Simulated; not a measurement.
# AlH− (doublet): one geometry, many settings at distance Al1–H2 = 2.339 Å

What do other methods and options give for AlH− (doublet) at this geometry, and how long do they take?

Computed with an electronic-structure code, Gaussian basis. Level: the settings change from run to run.

19 further runs of the same task are left out: 11 that didn't finish, 8 set aside as unsound or not needed.

## 1. The system

The geometry derives from a PBE0/def2-TZVPD stationary point (not a proven minimum). One bond is set to the value named and the two fragments are kept rigid.

2 atoms, charge -1, spin multiplicity 2.

Atoms are counted from 1 here; the program's logs count them from 0.

No contacts short enough for the rule that draws bonds.

## 2. NEVPT2(5,7)/aug-cc-pVDZ

in.yaml

```yaml
crystal:
  periodic: [false, false, false]
  atoms:
    - {symbol: Al, position_ang: [0.000000, 0.000000, 0.000000]}
    - {symbol: H, position_ang: [0.000000, 0.000000, 2.339000]}
basis:
  gaussian: {orbitals: aug-cc-pVDZ, fitting: {mean_field: def2-universal-jkfit}}
total_charge: -1
magnetization: {spin_polarized: false, initial_magnetization: 1}
hamiltonian: {pseudopotentials: {relativity: scalar}}
correlation: {method: sc_nevpt2, electrons: outside_noble_gas, active_space: {window: {electrons: 5, orbitals: 7}, states: [{multiplicity: 2, weights: [1, 0.5, 1, 1]}, {multiplicity: 4, weights: [1]}], root: 0}}
```

The run is started by

```
$ dft run in.yaml --threads 1 --pin off --events-out ev --progress --plain --max-ram 2393MiB
```

Log:

```text
Functional definition: HF
  name "HF"
  cite "Fock, Z. Phys. 61, 126 (1930) doi:10.1007/BF01340294"
  parent pbe
  exchange = exact_x
  correlation = 0
146 factors; integrals over basis functions are off by at most 5.6e-1 eV
mean field evaluation 1: about -6606.0509 eV, gradient 8.3e0 eV
mean field evaluation 2: about -6607.1112 eV, gradient 2.5e0 eV
mean field evaluation 4: about -6607.2757 eV, gradient 5.9e-1 eV
mean field evaluation 8: about -6606.3942 eV, gradient 4.8e0 eV
mean field evaluation 16: about -6607.2889 eV, gradient 2.2e-2 eV
mean field evaluation 32: about -6607.1877 eV, gradient 2.3e0 eV
mean field evaluation 64: about -6607.2757 eV, gradient 5.9e-1 eV
mean field -6607.28895522 eV, -242.8133905232 hartree, gradient 1.1e-6 eV, S^2 0.750000; 12 other end points of the search recorded, 0 dependent functions left out
reference -6607.28895522 eV, -242.8133905232 hartree; 8, 7 occupied and 28, 29 virtual orbitals, 146 factors
state -6608.22105584 eV, -242.8476445891 hartree
state -6607.91794245 eV, -242.8365053772 hartree
state -6607.43742242 eV, -242.8188465920 hartree
state -6606.63377955 eV, -242.7893132611 hartree
state -6608.22105584 eV, -242.8476445891 hartree; corrected -6609.30845504 eV, -242.8876057724 hartree
state -6607.91794245 eV, -242.8365053772 hartree; corrected -6609.21246543 eV, -242.8840782193 hartree
state -6607.43742242 eV, -242.8188465920 hartree; corrected -6608.30324349 eV, -242.8506649294 hartree
state -6606.63377955 eV, -242.7893132611 hartree; corrected -6607.61771206 eV, -242.8254721142 hartree
state -6606.91340181 eV, -242.7995891898 hartree
state -6606.91340181 eV, -242.7995891898 hartree; corrected -6607.77391932 eV, -242.8312126251 hartree
Total energy: -6609.30845504 eV, -242.8876057724 hartree
Relativity: scalar
```

It took 6.5 s on 1 thread of Arm Neoverse V2, shared host.

From the report: 363 determinants; active occupations (of the averaged states) 1.94, 1.70, 0.47, 0.37, 0.24, 0.22, 0.06.

## 3. CCSD/def2-SVP

in.yaml

```yaml
crystal:
  periodic: [false, false, false]
  atoms:
    - {symbol: Al, position_ang: [0.000000, 0.000000, 0.000000]}
    - {symbol: H, position_ang: [0.000000, 0.000000, 2.339000]}
basis:
  gaussian: {orbitals: def2-SVP}
total_charge: -1
magnetization: {spin_polarized: true, initial_magnetization: 1}
hamiltonian: {xc: {name: B3LYP}}
correlation: {method: ccsd, electrons: all}
accuracy: high
scf: {lower_state_search: light}
output: {forces: true}
```

Same command.

Log (excerpt; [...] marks lines left out):

```text
Functional definition: B3LYP
  name "B3LYP"
  cite "Stephens, Devlin, Chabalowski & Frisch, J. Phys. Chem. 98, 11623 (1994) doi:10.1021/j100096a001"
  cite "Becke, Phys. Rev. A 38, 3098 (1988) doi:10.1103/PhysRevA.38.3098"
  cite "Lee, Yang & Parr, Phys. Rev. B 37, 785 (1988) doi:10.1103/PhysRevB.37.785"
  cite "Vosko, Wilk & Nusair, Can. J. Phys. 58, 1200 (1980) doi:10.1139/p80-159"
[...]
345 factors; integrals over basis functions are off by at most 3.9e-9 eV
[...]
mean field -6609.31171077 eV, -242.8877254185 hartree, gradient 3.5e-8 eV, S^2 0.753147; 2 other end points of the search recorded, 0 dependent functions left out
reference -6593.80211967 eV, -242.3177584582 hartree; 8, 7 occupied and 15, 16 virtual orbitals, 345 factors
second order -1.71741807 eV of doubles, -0.13016058 eV of singles
cycle   1  -2.13020495 eV  change   -2.9e-1 eV  update   6.1e-2
[...]
cycle  23  -2.31074813 eV  change   6.4e-10 eV  update   1.0e-9
[...]
Total energy: -6596.11286780 eV, -242.4026768856 hartree
Atom 0 at     0.000000     0.000000     0.000000 Å, force     0.000000     0.000000     1.472867 eV/Å
Atom 1 at     0.000000     0.000000     2.339000 Å, force     0.000000    -0.000000    -1.472867 eV/Å
Dipole moment:     0.000000    -0.000000    -0.534623 e Å
```

Wall time 3.2 s (1 thread of Arm Neoverse V2, shared host).

From the report: ⟨S²⟩ of the determinant 0.753 (pure doublet: 0.75); correlation -2.3107 eV; T1 0.008; largest double amplitude 0.13. The orbitals are Kohn-Sham ones, so correlation energy and T1 don't compare with those on Hartree-Fock orbitals.

## 4. MRCISD+Q(1,5)/aug-cc-pVDZ

in.yaml

```yaml
crystal:
  periodic: [false, false, false]
  atoms:
    - {symbol: Al, position_ang: [0.000000, 0.000000, 0.000000]}
    - {symbol: H, position_ang: [0.000000, 0.000000, 2.339000]}
basis:
  gaussian: {orbitals: aug-cc-pVDZ}
total_charge: -1
magnetization: {spin_polarized: false, initial_magnetization: 1}
correlation: {method: fic_mrcisd_q, electrons: outside_noble_gas, active_space: {window: {electrons: 1, orbitals: 5}}}
```

Launched as before.

Log (excerpt; [...] marks lines left out):

```text
Functional definition: HF
  name "HF"
  cite "Fock, Z. Phys. 61, 126 (1930) doi:10.1007/BF01340294"
  parent pbe
[...]
356 factors; integrals over basis functions are off by at most 5.8e-4 eV
[...]
mean field -6596.54085048 eV, -242.4184049591 hartree, gradient 1.8e-6 eV, S^2 0.750000; 13 other end points of the search recorded, 0 dependent functions left out
reference -6596.54085048 eV, -242.4184049591 hartree; 8, 7 occupied and 28, 29 virtual orbitals, 356 factors
state -6596.54085048 eV, -242.4184049591 hartree
contracted CI cycle   1: correlation 0.00000000 eV, 0.0000000000 hartree, residual 8.42e0 eV
contracted CI cycle   2: correlation -2.26550882 eV, -0.0832559134 hartree, residual 1.58e0 eV
contracted CI cycle   3: correlation -2.35908911 eV, -0.0866949259 hartree, residual 4.87e-1 eV
contracted CI cycle   4: correlation -2.36881339 eV, -0.0870522863 hartree, residual 1.92e-1 eV
contracted CI cycle   5: correlation -2.37026609 eV, -0.0871056723 hartree, residual 5.89e-2 eV
contracted CI cycle   6: correlation -2.37042381 eV, -0.0871114683 hartree, residual 2.13e-2 eV
contracted CI cycle   7: correlation -2.37044250 eV, -0.0871121553 hartree, residual 7.14e-3 eV
contracted CI cycle   8: correlation -2.37044467 eV, -0.0871122350 hartree, residual 2.56e-3 eV
contracted CI cycle   9: correlation -2.37044495 eV, -0.0871122453 hartree, residual 8.35e-4 eV
state -6596.54085048 eV, -242.4184049591 hartree; corrected -6599.17827451 eV, -242.5153285045 hartree
WARN: 4 active orbitals are nearly empty or full. The corrections depend on them more than the energy does, and are more stable in an active space without them
Total energy: -6599.17827451 eV, -242.5153285045 hartree
```

Wall time 1.1 s (1 thread of Arm Neoverse V2, shared host).

From the report: 2 determinants; active occupations 1.00, 0.00, 0.00, 0.00, 0.00. The report marks this result as in doubt.

## 5. CCSDT(Q)/B/aug-cc-pVDZ

in.yaml

```yaml
crystal:
  periodic: [false, false, false]
  atoms:
    - {symbol: Al, position_ang: [0.000000, 0.000000, 0.000000]}
    - {symbol: H, position_ang: [0.000000, 0.000000, 2.339000]}
basis:
  gaussian: {orbitals: aug-cc-pVDZ}
total_charge: -1
magnetization: {spin_polarized: true, initial_magnetization: 1}
hamiltonian: {xc: {name: r2SCAN}}
correlation: {method: ccsdt_q_b, electrons: outside_noble_gas, diis_vectors: 4}
accuracy: high
scf: {omitted_lower_state_checks: [cluster_reference]}
```

The command is unchanged.

Log (excerpt; [...] marks lines left out):

```text
Functional definition: r2SCAN
  name "r2SCAN"
  cite "Furness, Kaplan, Ning, Perdew & Sun, J. Phys. Chem. Lett. 11, 8208 (2020) doi:10.1021/acs.jpclett.0c02405"
  cite "Furness, Kaplan, Ning, Perdew & Sun, J. Phys. Chem. Lett. 11, 9248 (2020) doi:10.1021/acs.jpclett.0c03077"
  parent r2scan
[...]
622 factors; integrals over basis functions are off by at most 3.3e-9 eV
[...]
mean field -6610.38080844 eV, -242.9270140331 hartree, gradient 3.2e-8 eV, S^2 0.759853; 12 other end points of the search recorded, 0 dependent functions left out
5 core orbitals not correlated: weight in the atoms' cores, before any rotation towards them, 1.000 or more for the frozen orbitals, at most 0.000 for the correlated occupied ones
reference -6596.45958878 eV, -242.4154186468 hartree; 3, 2 occupied and 28, 29 virtual orbitals, 622 factors
second order -1.83236954 eV of doubles, -0.09033156 eV of singles
cycle   1  -2.31942644 eV  change   -4.0e-1 eV  update   7.9e-2
[...]
cycle  36  -2.63629569 eV  change  -3.2e-12 eV  update  5.9e-10
perturbative correction -0.00325566 eV, -0.0001196434 hartree
Total energy: -6599.09914013 eV, -242.5124203697 hartree
Checks for a lower state left out: cluster_reference
```

It took 21 s on 1 thread of Arm Neoverse V2, shared host.

From the report: ⟨S²⟩ of the determinant 0.760 (pure doublet: 0.75); correlation -2.6396 eV; T1 0.016; largest double amplitude 0.09. The orbitals are Kohn-Sham ones, so correlation energy and T1 don't compare with those on Hartree-Fock orbitals.

## 6. CCSDT on ROHF/aug-cc-pVDZ

in.yaml

```yaml
crystal:
  periodic: [false, false, false]
  atoms:
    - {symbol: Al, position_ang: [0.000000, 0.000000, 0.000000]}
    - {symbol: H, position_ang: [0.000000, 0.000000, 2.339000]}
basis:
  gaussian: {orbitals: aug-cc-pVDZ}
total_charge: -1
magnetization: {spin_polarized: false, initial_magnetization: 1}
correlation: {method: ccsdt, electrons: outside_noble_gas}
accuracy: high
output: {forces: true}
```

Launched as before.

Log (excerpt; [...] marks lines left out):

```text
Functional definition: HF
  name "HF"
  cite "Fock, Z. Phys. 61, 126 (1930) doi:10.1007/BF01340294"
  parent pbe
[...]
622 factors; integrals over basis functions are off by at most 3.3e-9 eV
[...]
mean field -6596.54085177 eV, -242.4184050065 hartree, gradient 6.5e-8 eV, S^2 0.750000; 16 other end points of the search recorded, 0 dependent functions left out
[...]
determinant -6596.54085177 eV, -242.4184050065 hartree, with singles and doubles -6599.01852587 eV, -242.5094578505 hartree
determinant -6595.62767884 eV, -242.3848465203 hartree, with singles and doubles -6597.94286691 eV, -242.4699281125 hartree
determinant -6594.95233598 eV, -242.3600281282 hartree, with singles and doubles -6597.33113083 eV, -242.4474472263 hartree
determinant -6594.80234906 eV, -242.3545162104 hartree, with singles and doubles -6597.20241491 eV, -242.4427170035 hartree
determinant -6594.31795615 eV, -242.3367150994 hartree, with singles and doubles -6596.64510519 eV, -242.4222362492 hartree
determinant -6594.14900115 eV, -242.3305061174 hartree, with singles and doubles -6596.70131288 eV, -242.4243018435 hartree
5 core orbitals not correlated: weight in the atoms' cores, before any rotation towards them, 1.000 or more for the frozen orbitals, at most 0.000 for the correlated occupied ones
reference -6596.54085177 eV, -242.4184050065 hartree; 3, 2 occupied and 28, 29 virtual orbitals, 622 factors
second order -1.76110407 eV of doubles, -0.03798987 eV of singles
cycle   1  -2.24626490 eV  change   -4.5e-1 eV  update   8.2e-2
[...]
cycle  31  -2.58475155 eV  change   2.2e-10 eV  update  4.1e-10
[...]
Total energy: -6599.12560332 eV, -242.5133928740 hartree
Atom 0 at     0.000000     0.000000     0.000000 Å, force     0.000000     0.000000     1.273177 eV/Å
Atom 1 at     0.000000     0.000000     2.339000 Å, force    -0.000000    -0.000000    -1.273177 eV/Å
Dipole moment:    -0.000000     0.000000    -0.605817 e Å
```

Wall time 19 s (1 thread of Arm Neoverse V2, shared host).

From the report: correlation -2.5848 eV; T1 0.029; largest double amplitude 0.09.

## 7. All runs side by side

Where basis and cores are those of an earlier FCI/aug-cc-pVDZ run (-6599.1294 eV), and the state is the same kind, the miss against it is given. † marks a result that the program doubts.

```tsv
level	correlated	functions	energy (eV)	from FCI (meV)	time
NEVPT2(5,7)/aug-cc-pVDZ (lowest root of an average, relativity set)	outside noble gas	36	-6609.3085		6.5 s
CCSD/def2-SVP (on B3LYP orbitals)	all	23	-6596.1129		3.2 s
MRCISD+Q(1,5)/aug-cc-pVDZ †	outside noble gas	36	-6599.1783	-48.9	1.1 s
CCSDT(Q)/B/aug-cc-pVDZ (on r2SCAN orbitals)	outside noble gas	36	-6599.0991	30.3	21 s
CCSDT on ROHF/aug-cc-pVDZ	outside noble gas	36	-6599.1256	3.8	19 s
```

## 8. Summary of results

| quantity | value |
| --- | --- |
| runs | 5 |
| quickest | MRCISD+Q(1,5)/aug-cc-pVDZ †, 1.1 s |
| slowest | CCSDT(Q)/B/aug-cc-pVDZ (on r2SCAN orbitals), 21 s |

In words: Total energies in different bases, with other cores or another treatment of relativity can't be set against each other. CCSDT(Q)/B/aug-cc-pVDZ (on r2SCAN orbitals) took 18 times as long as MRCISD+Q(1,5)/aug-cc-pVDZ †; the jobs differ in more than the method. Among the correlated runs with a miss given, it spans -49 to +30 meV. Cores frozen from Kohn-Sham orbitals shift the total energy.
